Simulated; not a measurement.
# CH₃+ (singlet): one geometry, many settings at distance C1–H4 = 2.016 Å

What do other methods and options give for CH₃+ (singlet) at this geometry, and how long do they take?

Program: an electronic-structure code, Gaussian basis. Level of theory: the settings change from run to run. These are calculated values, not measurements.

13 further runs of the same task are left out: 6 that didn't finish, 7 set aside as unsound or not needed.

## Step 1: What is computed

The geometry derives from a PBE0/def2-TZVP stationary point (not a proven minimum). One bond is set to the value named and the two fragments are kept rigid.

4 atoms, charge 1, spin multiplicity 1.

Atoms are counted from 1 here; the program's logs count them from 0.

Bond lengths: C1–H2 1.093 Å, C1–H3 1.093 Å. Angles: H2–C1–H3 120.0°.

## Step 2: CISDT/cc-pVDZ

The input, in.yaml:

```yaml
crystal:
  periodic: [false, false, false]
  atoms:
    - {symbol: C, position_ang: [0.030248, 0.053964, -0.000172]}
    - {symbol: H, position_ang: [1.123400, 0.067861, -0.000405]}
    - {symbol: H, position_ang: [-0.528364, 0.993708, -0.002974]}
    - {symbol: H, position_ang: [-0.955475, -1.704608, 0.005427]}
basis:
  gaussian: {orbitals: cc-pVDZ}
total_charge: 1
correlation: {active_space: {ras: {orbitals: [3, 0, 25], electrons: 6, max_holes: 3, max_particles: 3}, fixed_orbitals: true}}
output: {forces: true}
```

Started as:

```
> dft run in.yaml --threads 1 --pin off --events-out ev --progress --plain --max-ram 2393MiB
```

Standard output:

```text
Functional definition: HF
  name "HF"
  cite "Fock, Z. Phys. 61, 126 (1930) doi:10.1007/BF01340294"
  parent pbe
  exchange = exact_x
  correlation = 0
263 factors; integrals over basis functions are off by at most 1.4e-3 eV
mean field evaluation 1: about -1062.1003 eV, gradient 1.6e1 eV
mean field evaluation 2: about -1062.0997 eV, gradient 1.6e1 eV
mean field evaluation 4: about -1063.2472 eV, gradient 1.3e0 eV
mean field evaluation 8: about -1063.2592 eV, gradient 1.6e-4 eV
mean field -1063.25919749 eV, -39.0740548050 hartree, gradient 1.4e-6 eV, S^2 0.000000; 0 other end points of the search recorded, 0 dependent functions left out
reference -1063.25919749 eV, -39.0740548050 hartree; 4, 4 occupied and 25, 25 virtual orbitals, 263 factors
state -1067.37588911 eV, -39.2253404314 hartree
the calculation of the forces begins
Total energy: -1067.37588911 eV, -39.2253404314 hartree
Atom 0 at     0.030248     0.053964    -0.000172 Å, force    -1.766949    -3.152312     0.010036 eV/Å
Atom 1 at     1.123400     0.067861    -0.000405 Å, force     0.519125    -0.324828     0.000912 eV/Å
Atom 2 at    -0.528364     0.993708    -0.002974 Å, force    -0.547999     0.273317    -0.000748 eV/Å
Atom 3 at    -0.955475    -1.704608     0.005427 Å, force     1.795823     3.203823    -0.010200 eV/Å
Dipole moment:    -0.080410    -0.143454     0.000457 e Å
```

Run time: 0.72 s. Hardware: 1 thread of Intel Xeon Platinum 8488C, shared host.

From the report: 39,576 determinants.

## Step 3: CCSDT on UHF/6-31G*

in.yaml, as its differences from that of step 2:

```diff
@@ -8,5 +8,6 @@
 basis:
-  gaussian: {orbitals: cc-pVDZ}
+  gaussian: {orbitals: "6-31G*"}
 total_charge: 1
-correlation: {active_space: {ras: {orbitals: [3, 0, 25], electrons: 6, max_holes: 3, max_particles: 3}, fixed_orbitals: true}}
-output: {forces: true}
+magnetization: {spin_polarized: true, initial_magnetization: 0}
+correlation: {method: ccsdt, electrons: valence}
+scf: {lower_state_search: off}
```

Launched as before.

Standard output, shortened:

```text
Functional definition: HF
  name "HF"
  cite "Fock, Z. Phys. 61, 126 (1930) doi:10.1007/BF01340294"
  parent pbe
[...]
394 factors; integrals over basis functions are off by at most 1.8e-7 eV
[...]
mean field -1063.07202090 eV, -39.0671761919 hartree, gradient 2.1e-6 eV, S^2 0.000000; 0 other end points of the search recorded, 0 dependent functions left out
1 core orbitals not correlated: weight in the atoms' cores, before any rotation towards them, 1.000 or more for the frozen orbitals, at most 0.000 for the correlated occupied ones
reference -1063.07202090 eV, -39.0671761919 hartree; 3, 3 occupied and 17, 17 virtual orbitals, 394 factors
second order -3.06065616 eV of doubles, -0.00000000 eV of singles
cycle   1  -3.55851491 eV  change   -5.0e-1 eV  update   7.5e-2
[...]
cycle  14  -4.03241496 eV  change    2.7e-7 eV  update   2.0e-7
Total energy: -1067.10443585 eV, -39.2153647083 hartree
Checks for a lower state left out: stability, starts, cluster_reference, orbital_swaps, neighbouring_geometries, increment
```

It took 0.72 s on 1 thread of Intel Xeon Platinum 8488C, shared host.

From the report: ⟨S²⟩ of the determinant 0.000 (pure singlet: 0.00); correlation -4.0324 eV; T1 0.029; largest double amplitude 0.27.

## Step 4: CCSDT(Q) on UHF/6-31G

in.yaml, as its differences from that of step 3:

```diff
@@ -8,6 +8,6 @@
 basis:
-  gaussian: {orbitals: "6-31G*"}
+  gaussian: {orbitals: 6-31G, fitting: {mean_field: def2-universal-jkfit}}
 total_charge: 1
 magnetization: {spin_polarized: true, initial_magnetization: 0}
-correlation: {method: ccsdt, electrons: valence}
+correlation: {method: ccsdt_q, electrons: all}
 scf: {lower_state_search: off}
```

The command is unchanged.

Standard output, shortened:

```text
Functional definition: HF
  name "HF"
  cite "Fock, Z. Phys. 61, 126 (1930) doi:10.1007/BF01340294"
  parent pbe
[...]
129 factors; integrals over basis functions are off by at most 1.5e-1 eV
[...]
mean field -1062.74326822 eV, -39.0550947538 hartree, gradient 5.7e-7 eV, S^2 0.000000; 0 other end points of the search recorded, 0 dependent functions left out
reference -1062.74326822 eV, -39.0550947538 hartree; 4, 4 occupied and 11, 11 virtual orbitals, 129 factors
second order -2.30918535 eV of doubles, -0.00000000 eV of singles
cycle   1  -2.76326652 eV  change   -4.5e-1 eV  update   8.1e-2
[...]
cycle  13  -3.22706160 eV  change   -3.7e-7 eV  update   2.7e-7
perturbative correction -0.00499796 eV, -0.0001836718 hartree
Total energy: -1065.97532778 eV, -39.1738707520 hartree
Checks for a lower state left out: stability, starts, cluster_reference, orbital_swaps, neighbouring_geometries, increment
```

It took 1.6 s on 1 thread of Intel Xeon Platinum 8488C, shared host.

From the report: ⟨S²⟩ of the determinant 0.000 (pure singlet: 0.00); correlation -3.2321 eV; T1 0.028; largest double amplitude 0.28.

## Step 5: CCSD(T)/cc-pVDZ

The input, in.yaml:

```yaml
crystal:
  periodic: [false, false, false]
  atoms:
    - {symbol: C, position_ang: [0.030248, 0.053964, -0.000172]}
    - {symbol: H, position_ang: [1.123400, 0.067861, -0.000405]}
    - {symbol: H, position_ang: [-0.528364, 0.993708, -0.002974]}
    - {symbol: H, position_ang: [-0.955475, -1.704608, 0.005427]}
basis:
  gaussian: {orbitals: cc-pVDZ}
total_charge: 1
magnetization: {spin_polarized: false}
hamiltonian: {xc: {name: PBE0}}
correlation: {method: ccsd_t, electrons: all}
scf: {lower_state_search: off}
output: {forces: true}
```

The command is unchanged.

Standard output, shortened:

```text
Functional definition: PBE0
  name "PBE0"
  cite "Adamo & Barone, J. Chem. Phys. 110, 6158 (1999) doi:10.1063/1.478522"
  cite "Perdew, Burke & Ernzerhof, Phys. Rev. Lett. 77, 3865 (1996) doi:10.1103/PhysRevLett.77.3865"
  parent pbe
[...]
263 factors; integrals over basis functions are off by at most 1.4e-3 eV
[...]
mean field -1068.88408930 eV, -39.2807657661 hartree, gradient 1.3e-6 eV, S^2 0.000000; 0 other end points of the search recorded, 0 dependent functions left out; unrestricted orbitals would lower it
reference -1063.12402194 eV, -39.0690871951 hartree; 4, 4 occupied and 25, 25 virtual orbitals, 263 factors
second order -3.51705822 eV of doubles, -0.11298352 eV of singles
cycle   1  -4.09184455 eV  change   -4.6e-1 eV  update   6.6e-2
[...]
cycle  10  -4.39892891 eV  change   -2.1e-6 eV  update   2.5e-6
perturbative correction -0.10880400 eV, -0.0039984734 hartree
[...]
Total energy: -1067.63175485 eV, -39.2347433241 hartree
Atom 0 at     0.030248     0.053964    -0.000172 Å, force    -1.659385    -2.960412     0.009425 eV/Å
Atom 1 at     1.123400     0.067861    -0.000405 Å, force     0.577755    -0.357190     0.001001 eV/Å
Atom 2 at    -0.528364     0.993708    -0.002974 Å, force    -0.606201     0.306441    -0.000840 eV/Å
Atom 3 at    -0.955475    -1.704608     0.005427 Å, force     1.687831     3.011162    -0.009586 eV/Å
Dipole moment:    -0.063945    -0.114080     0.000363 e Å
Checks for a lower state left out: starts, cluster_reference, orbital_swaps, neighbouring_geometries, increment
```

Wall time 0.6 s (1 thread of Intel Xeon Platinum 8488C, shared host).

From the report: correlation -4.5077 eV; T1 0.012; largest double amplitude 0.24. The orbitals are Kohn-Sham ones, so correlation energy and T1 don't compare with those on Hartree-Fock orbitals.

## Step 6: BCCD(T) on RHF/cc-pVTZ-DK

in.yaml, as its differences from that of step 5:

```diff
@@ -8,8 +8,6 @@
 basis:
-  gaussian: {orbitals: cc-pVDZ}
+  gaussian: {orbitals: cc-pVTZ-DK}
 total_charge: 1
 magnetization: {spin_polarized: false}
-hamiltonian: {xc: {name: PBE0}}
-correlation: {method: ccsd_t, electrons: all}
-scf: {lower_state_search: off}
+correlation: {method: bccd_t, electrons: outside_noble_gas}
 output: {forces: true}
```

Launched as before.

Standard output, shortened:

```text
Functional definition: HF
  name "HF"
  cite "Fock, Z. Phys. 61, 126 (1930) doi:10.1007/BF01340294"
  parent pbe
[...]
394 factors; integrals over basis functions are off by at most 9.4e-4 eV
[...]
mean field -1063.94846687 eV, -39.0993849874 hartree, gradient 1.7e-6 eV, S^2 0.000000; 0 other end points of the search recorded, 0 dependent functions left out; unrestricted orbitals would lower it
1 core orbitals not correlated: weight in the atoms' cores, before any rotation towards them, 1.000 or more for the frozen orbitals, at most 0.000 for the correlated occupied ones
reference -1063.94846687 eV, -39.0993849874 hartree; 3, 3 occupied and 68, 68 virtual orbitals, 394 factors
second order -4.00801692 eV of doubles, -0.00000000 eV of singles
cycle   1  -4.50164227 eV  change   -4.9e-1 eV  update   6.7e-2
[...]
cycle  11  -4.82052883 eV  change   -1.1e-6 eV  update   1.3e-6
perturbative correction -0.15242076 eV, -0.0056013595 hartree
[...]
Total energy: -1068.92141646 eV, -39.2821375138 hartree
Relativity: scalar
Atom 0 at     0.030248     0.053964    -0.000172 Å, force    -1.425174    -2.542570     0.008094 eV/Å
Atom 1 at     1.123400     0.067861    -0.000405 Å, force     0.030531    -0.356753     0.001096 eV/Å
Atom 2 at    -0.528364     0.993708    -0.002974 Å, force    -0.320256    -0.160129     0.000550 eV/Å
Atom 3 at    -0.955475    -1.704608     0.005427 Å, force     1.714899     3.059451    -0.009740 eV/Å
Dipole moment:    -0.072993    -0.130222     0.000415 e Å
```

It took 2.6 s on 1 thread of Intel Xeon Platinum 8488C, shared host; peak memory 0.27 GiB.

From the report: correlation -4.9729 eV; largest double amplitude 0.22.

## Step 7: CCSD on UHF/aug-cc-pVDZ

in.yaml, as its differences from that of step 6:

```diff
@@ -8,6 +8,7 @@
 basis:
-  gaussian: {orbitals: cc-pVTZ-DK}
+  gaussian: {orbitals: aug-cc-pVDZ}
 total_charge: 1
-magnetization: {spin_polarized: false}
-correlation: {method: bccd_t, electrons: outside_noble_gas}
+magnetization: {spin_polarized: true, initial_magnetization: 0}
+correlation: {method: ccsd, electrons: outside_noble_gas}
+scf: {lower_state_search: off}
 output: {forces: true}
```

Same command.

Standard output, shortened:

```text
Functional definition: HF
  name "HF"
  cite "Fock, Z. Phys. 61, 126 (1930) doi:10.1007/BF01340294"
  parent pbe
[...]
491 factors; integrals over basis functions are off by at most 9.6e-4 eV
[...]
mean field -1063.80086755 eV, -39.0939608122 hartree, gradient 1.8e-6 eV, S^2 0.582247; 1 other end points of the search recorded, 0 dependent functions left out
1 core orbitals not correlated: weight in the atoms' cores, before any rotation towards them, 1.000 or more for the frozen orbitals, at most 0.000 for the correlated occupied ones
reference -1063.80086755 eV, -39.0939608122 hartree; 3, 3 occupied and 46, 46 virtual orbitals, 491 factors
second order -2.50795400 eV of doubles, -0.00000000 eV of singles
cycle   1  -2.98260941 eV  change   -4.7e-1 eV  update   6.7e-2
[...]
cycle  14  -3.77971919 eV  change    5.6e-7 eV  update   4.6e-7
[...]
Total energy: -1067.58058674 eV, -39.2328629306 hartree
Atom 0 at     0.030248     0.053964    -0.000172 Å, force    -1.701114    -3.034859     0.009662 eV/Å
Atom 1 at     1.123400     0.067861    -0.000405 Å, force     0.468330    -0.351594     0.001003 eV/Å
Atom 2 at    -0.528364     0.993708    -0.002974 Å, force    -0.544324     0.216018    -0.000572 eV/Å
Atom 3 at    -0.955475    -1.704608     0.005427 Å, force     1.777108     3.170435    -0.010093 eV/Å
Dipole moment:    -0.080397    -0.143431     0.000457 e Å
Checks for a lower state left out: starts, cluster_reference, orbital_swaps, neighbouring_geometries, increment
```

It took 2 s on 1 thread of Intel Xeon Platinum 8488C, shared host.

From the report: ⟨S²⟩ of the determinant 0.582 (pure singlet: 0.00); correlation -3.7797 eV; T1 0.117; largest double amplitude 0.24. The determinant is far from a pure spin state, so its energy mixes those of several spin states (harmless only where they are near-degenerate, as at dissociation).

## Step 8: All runs side by side

Where basis and cores are those of an earlier FCI/cc-pVDZ run (-1067.6067 eV), and the state is the same kind, the miss against it is given.

```csv
level,correlated,functions,energy (eV),from FCI (meV),time
CISDT/cc-pVDZ,outside noble gas,29,-1067.3759,230.8,0.72 s
CCSDT on UHF/6-31G*,valence,21,-1067.1044,,0.72 s
CCSDT(Q) on UHF/6-31G,all,15,-1065.9753,,1.6 s
CCSD(T)/cc-pVDZ (on PBE0 orbitals),all,29,-1067.6318,,0.6 s
BCCD(T) on RHF/cc-pVTZ-DK,outside noble gas,72,-1068.9214,,2.6 s
CCSD on UHF/aug-cc-pVDZ,outside noble gas,50,-1067.5806,,2 s
```

## Step 9: Summary of results

| quantity | value |
| --- | --- |
| runs | 6 |
| quickest | CCSD(T)/cc-pVDZ (on PBE0 orbitals), 0.6 s |
| slowest | BCCD(T) on RHF/cc-pVTZ-DK, 2.6 s |

Total energies in different bases, with other cores or another treatment of relativity can't be set against each other. BCCD(T) on RHF/cc-pVTZ-DK took 4 times as long as CCSD(T)/cc-pVDZ (on PBE0 orbitals); the jobs differ in more than the method.
